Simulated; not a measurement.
# TaSi₂: computed property card

TaSi2:
```
CELL_PARAMETERS angstrom
      4.73153     0.00000     0.00000
     -2.36576     4.09762     0.00000
      0.00000     0.00000     6.51827
ATOMIC_POSITIONS crystal
  Ta 0.50000 0.00000 0.00000
  Ta 0.50000 0.50000 0.66667
  Ta 0.00000 0.50000 0.33333
  Si 0.15940 0.31880 0.00000
  Si 0.84060 0.15940 0.66667
  Si 0.68120 0.84060 0.33333
  Si 0.84060 0.68120 0.00000
  Si 0.15940 0.84060 0.66667
  Si 0.31880 0.15940 0.33333
```

Space group P6_422 (No. 181); conventional cell a = b = 4.7315 Å, c = 6.5183 Å, α = β = 90.00°, γ = 120.00°.

Method: DFT-LDA with PAW potentials. Geometry: relaxed at this level of theory. Other levels are named where they apply.

### Cell and energy

| Quantity | Result |
|---|---|
| Volume per atom | 14.04 Å³ |
| Density | 9.35 g/cm³ |
| Formation energy from the elements (no fitted shifts) | -0.57 eV/atom |

### Electronic structure

| Quantity | Value |
|---|---|
| Electronic character | metallic (no gap) |
| Density of states at the Fermi level | 0.36 states/eV per atom (mean over ±0.08 eV) |

### Mechanics

| Quantity | Result |
|---|---|
| Bulk modulus (Birch–Murnaghan fit) | 202 GPa |
| Pressure derivative B′ | 4.3 |
| Elastic constants (relaxed ions, GPa) | C11 = 394, C12 = 82.6, C13 = 99.1, C33 = 490, C44 = 145 |
| Mechanical stability | stable (all eigenvalues of C positive) |
| Hill bulk and shear moduli | 203 and 155 GPa |
| Young's modulus | 371 GPa |
| Poisson's ratio | 0.20 |
| Debye temperature from the elastic constants | 555 K |

### Phonons

| Quantity | Result |
|---|---|
| Highest zone-centre frequency | 413 cm^-1 |
| Zone-centre stability | no imaginary mode at Γ |

Measured values beside these (the calculation is for a static lattice, so differences also hold thermal and zero-point effects unless the basis says static lattice):

| quantity | measured | LDA | basis and source |
|---|---|---|---|
| ΔH_f (eV/atom) | -0.48 | -0.57 | room temperature; 298 K; as given in Amanda Wang, Ryan Kingsbury, Matthew McDermott et al., Scientific Reports (2021), doi:10.1038/s41598-021-94550-5 |

The workflow started from an entry of the Crystallography Open Database (COD), which files this formula under 2 space groups. Whether it is the stable phase at ambient conditions was not checked. The LDA relaxation kept the symmetry of its start. The run is not spin-polarised. As this level gives no gap, shear constants depend on the k-mesh and smearing (Fermi–Dirac, 0.1 eV here). As this level gives no gap, phonon frequencies hold no LO–TO term and depend on the k-mesh and smearing (Fermi–Dirac, 0.1 eV here). The references are the lowest solids computed at this level, not always the standard phases. Scalar-relativistic: spin–orbit coupling is off unless named, which matters more the heavier the elements.

Potentials: the later of the program's two PAW sets.
